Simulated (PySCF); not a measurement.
**H2CO (formaldehyde): CCSDT(Q)/STO-3G**

Aim: the energy change on altering one bond length of H2CO (formaldehyde) at CCSDT(Q)/STO-3G, from 2 runs. The job is set up through a Python script.

The results are computed with PySCF 2.14.0.

13 further runs of the same task are left out: 2 that didn't finish, 11 set aside as unsound or not needed.

**Experimental background.**

Formaldehyde is a planar molecule in its electronic ground state, X̃ ¹A₁. The ground-state rotational constants from earlier work, based on microwave frequencies and combination differences, are A″ = 281970.572 ± 0.024 MHz, B″ = 38836.0455 ± 0.0013 MHz and C″ = 34002.2034 ± 0.0012 MHz, as quoted in [1]. A fit to the Doppler-limited ultraviolet 2₀¹4₀³ band of the vapour at 293 K and 50 Pa gives 281970.85 ± 0.27, 38836.53 ± 0.27 and 34002.67 ± 0.16 MHz [1]. The two sets differ by less than 0.5 MHz, though for C″ this is about three times the fit uncertainty; the earlier set is the more precise. All these constants include zero-point motion. Those of the equilibrium structure are higher, by roughly 1 % for A and less for B and C.

The near-ultraviolet absorption leads to the Ã ¹A₂ state, which is pyramidal at equilibrium. Laser absorption at 293 K places the origin of the 2₀¹4₀³ band at 30340.08 cm⁻¹ and that of the 2₀²4₀¹ band at 919120592 ± 48 MHz, where the uncertainty is that of the fit only and the absolute accuracy is about 600 MHz [1]. Both upper levels carry quanta of C=O stretching and out-of-plane bending, so neither origin is a vertical or a 0–0 excitation energy. The upper-state constants A′, B′ and C′ are 246402.8 ± 4.0, 33158.0 ± 1.9 and 30268.8 ± 2.3 MHz for the level 2¹4³, and 259111.6 ± 4.3, 32952.3 ± 3.3 and 29764.4 ± 3.9 MHz for 2²4¹ [1]. Data at the high-wavenumber end were excluded from the 2₀¹4₀³ fit because line positions there were strongly perturbed [1].

Dual-comb spectroscopy of the vapour, at a resolution of 50 GHz, identified individual rovibronic transitions at 873.8, 874.6 and 875.4 THz (each ± 0.1 THz) in the 4₀³ band, and at 884.5 ± 0.2, 885.3 ± 0.2 and 886.2 ± 0.1 THz in the 2₀¹4₀¹ band [2]. These are not band maxima.

Photoionization of the gas, made by pyrolysis of paraformaldehyde, gives an appearance energy of 10.88 ± 0.04 eV for H₂CO⁺, from a linear extrapolation at threshold [3]. The source finds it in excellent agreement with the literature ionization energy [3].

The vibrational frequencies come from molecules in cold solids. In an argon matrix at 11 K, formaldehyde from irradiated methanol ice has its C=O stretch at 1742.1 cm⁻¹ and its CH₂ scissoring mode at 1499.1 cm⁻¹ [5]. Formaldehyde ice at 15 K absorbs near 1727 cm⁻¹ and at 1499 and 1253 cm⁻¹ [4]; the last band is probably the CH₂ rock. Formaldehyde formed from OCS and hydrogen atoms on amorphous water ice at 10 K has bands at 1720 and 1500 cm⁻¹ [6]. The C=O stretch is thus 15 to 22 cm⁻¹ lower in the ices than in argon, presumably through stronger intermolecular interactions, while the scissoring mode hardly moves. For the C=O stretch, the argon value is the closest of these to the free molecule. Harmonic frequencies for both modes lie higher than the observed fundamentals, by roughly 30 cm⁻¹, because of anharmonicity.

Sources

[1] "Spectroscopy of formaldehyde in the 30140-30790cm^-1 range" (2008, arXiv:0804.0207)
[2] "Broadband near-ultraviolet dual comb spectroscopy" (2023, arXiv:2312.07038)
[3] "Experimental Characterization of the Isomer-Selective Generation of the Astrochemically Relevant Hydroxymethylene Radical Cation (HCOH•+/DCOH•+)" (2024, doi:10.1021/acs.jpclett.4c02374)
[4] "H-atom addition and abstraction reactions in mixed CO, H2CO and CH3OH ices: an extended view on complex organic molecule formation" (2016, arXiv:1606.01049)
[5] "VIZSLA -- Versatile Ice Zigzag Sublimation Setup for Laboratory Astrochemistry" (2021, arXiv:2107.00445)
[6] "Successive H-atom addition to solid OCS on compact amorphous solid water" (2021, arXiv:2109.02296)

This is context; the session makes no direct comparison.

### Step 1. Starting point

H2CO: 4 atoms, total charge 0, spin state singlet. As SMILES, `C=O`. Geometry: relaxed at PBE0-D4/def2-TZVP.

Bond lengths: C1–O2 1.195 Å, C1–H3 1.109 Å, C1–H4 1.109 Å. Angles: O2–C1–H3 122.0°, O2–C1–H4 122.0°, H3–C1–H4 116.0°.

### Step 2. The energy at CCSDT(Q)/STO-3G

Contents of job.py:

```python
# C=O
from pyscf import gto, scf, cc

mol = gto.Mole()
mol.atom = '''
C     -0.002800    -0.002200    -0.003300
O      0.692000     0.544400     0.801300
H     -0.544800     0.559700    -0.790500
H     -0.144300    -1.101900    -0.007500
'''
mol.verbose = 3
mol.max_memory = 1860
mol.basis = 'sto-3g'
mol.spin = 0
mol.build()

calc0 = scf.RHF(mol)
calc0.conv_tol = 1e-10
calc0.kernel()
if not calc0.converged:
    calc0 = calc0.newton().run(calc0.mo_coeff, calc0.mo_occ)

mycc = cc.CCSDT(calc0, frozen=2)
mycc.kernel()
e_bracket, e_q = mycc.ccsdt_q()
e_tot = mycc.e_tot + e_q
print(f'total energy: {e_tot:.8f} hartree')
```

The run is started by

```
$ OMP_NUM_THREADS=1 python job.py
```

Output:

```text
converged SCF energy = -112.353177641695
_make_eris_incore_RCCSDT

WARN: A large `blksize` is being used, which may cause large memory consumption
      for storing contraction intermediates. If memory is sufficient, consider using
      `pyscf.cc.rccsdt_highm.RCCSDT` instead.

WARN: A large `blksize_oovv` is being used, which may cause large memory consumption
      for storing contraction intermediates. If memory is sufficient, consider using
      `pyscf.cc.rccsdt_highm.RCCSDT` instead.

WARN: A large `blksize_oooo` is being used, which may cause large memory consumption
      for storing contraction intermediates. If memory is sufficient, consider using
      `pyscf.cc.rccsdt_highm.RCCSDT` instead.

RCCSDT converged
E(RCCSDT) = -112.4949470751169   E_corr = -0.1417694334219236
E_corr(same-spin) = -0.016625757443512
E_corr(oppo-spin) = -0.125143675978412
_make_eris_incore_RCCSDT
total energy: -112.49519635 hartree
```

Wall time 0.97 s (1 thread of Intel Xeon Platinum 8488C (Sapphire Rapids), shared host); peak memory 0.1 GiB.

### Step 3. The distorted shape, same level

Contents of job.py:

```python
from pyscf import gto, cc

mol = gto.Mole()
mol.atom = 'C 0.972793 -1.013613 1.413650; O 1.667593 -0.467013 2.218250; H -0.544800 0.559700 -0.790500; H 0.831293 -2.113313 1.409450'
mol.max_memory = 1860
mol.basis = 'sto-3g'
mol.verbose = 4
mol.spin = 0
mol.build()

hf = mol.RHF()
hf.conv_tol = 1e-10
hf.kernel()
if not hf.converged:
    hf = hf.newton().run(hf.mo_coeff, hf.mo_occ)

mycc = cc.CCSDT(hf, frozen=2)
mycc.kernel()
e_bracket, e_q = mycc.ccsdt_q()
energy = mycc.e_tot + e_q
print('E = %.10f Eh' % energy)
```

The run is started by

```
$ OMP_NUM_THREADS=1 python job.py
```

Output:

```text
PySCF version 2.14.0

[INPUT] num. atoms = 4
[INPUT] num. electrons = 16
[INPUT] charge = 0
[INPUT] spin (= nelec alpha-beta = 2S) = 0
[INPUT] symmetry False subgroup None
[INPUT] Mole.unit = angstrom
[INPUT] Symbol           X                Y                Z      unit          X                Y                Z       unit  Magmom
[INPUT]  1 C      0.972793000000  -1.013613000000   1.413650000000 AA    1.838312345894  -1.915450966299   2.671411335991 Bohr   0.0
[INPUT]  2 O      1.667593000000  -0.467013000000   2.218250000000 AA    3.151294057242  -0.882526666612   4.191884975816 Bohr   0.0
[INPUT]  3 H     -0.544800000000   0.559700000000  -0.790500000000 AA   -1.029522792663   1.057679711919  -1.493828501469 Bohr   0.0
[INPUT]  4 H      0.831293000000  -2.113313000000   1.409450000000 AA    1.570916099268  -3.993582785483   2.663474486268 Bohr   0.0

nuclear repulsion = 28.4705932513205
number of shells = 8
number of NR pGTOs = 36
number of NR cGTOs = 12
basis = sto-3g
ecp = {}

[... 43 lines left out ...]
converged SCF energy = -111.979713433076
[... 16 lines left out ...]
WARN: A large `blksize` is being used, which may cause large memory consumption
[... 3 lines left out ...]
WARN: A large `blksize_oovv` is being used, which may cause large memory consumption
[... 3 lines left out ...]
WARN: A large `blksize_oooo` is being used, which may cause large memory consumption
[... 13 lines left out ...]
Init t2, MP2 energy = -112.270257150545  E_corr(MP2) -0.290543717469
[... 21 lines left out ...]
RCCSDT converged
[... 5 lines left out ...]
E = -112.3396107606 Eh
```

It took 1.1 s on 1 thread of Intel Xeon Platinum 8488C (Sapphire Rapids), shared host; peak memory 0.12 GiB.

### Step 4. Results

At CCSDT(Q)/STO-3G, 2 core orbitals frozen:

| quantity | value |
| --- | --- |
| first shape: total energy | -112.49520 Eh |
| first shape: dipole moment (Hartree–Fock density) | 1.50 D |
| first shape: HOMO energy (Hartree–Fock orbitals) | -9.58 eV |
| first shape: LUMO energy (Hartree–Fock orbitals) | 7.91 eV |
| first shape: HOMO–LUMO gap (Hartree–Fock orbitals) | 17.49 eV |
| first shape: correlation energy (2 core orbitals frozen) | -142.0 mEh |
| first shape: T1 diagnostic | 0.008 |
| distorted shape: total energy | -112.33961 Eh |
| distorted shape: dipole moment (Hartree–Fock density) | 2.01 D |
| distorted shape: HOMO energy (Hartree–Fock orbitals) | -3.95 eV |
| distorted shape: LUMO energy (Hartree–Fock orbitals) | 1.44 eV |
| distorted shape: HOMO–LUMO gap (Hartree–Fock orbitals) | 5.40 eV |
| distorted shape: correlation energy (2 core orbitals frozen) | -359.9 mEh |
| distorted shape: T1 diagnostic | 0.027 |
| energy change with the C1–H3 bond stretched from 1.109 to 3.104 Å | 4.234 eV |

With the C1–H3 bond stretched from 1.109 to 3.104 Å the energy rises by 4.23 eV (98 kcal/mol). The first shape isn't relaxed at this level, so the change isn't measured from a minimum. The minimal basis adds a large error of its own. Mulliken charges (first shape) of the mean-field density run from -0.20 on O2 to +0.09 on C1; they depend strongly on the basis. The T1 diagnostic (distorted shape) of 0.027 is above the customary mark for such species, so a single reference may not serve.
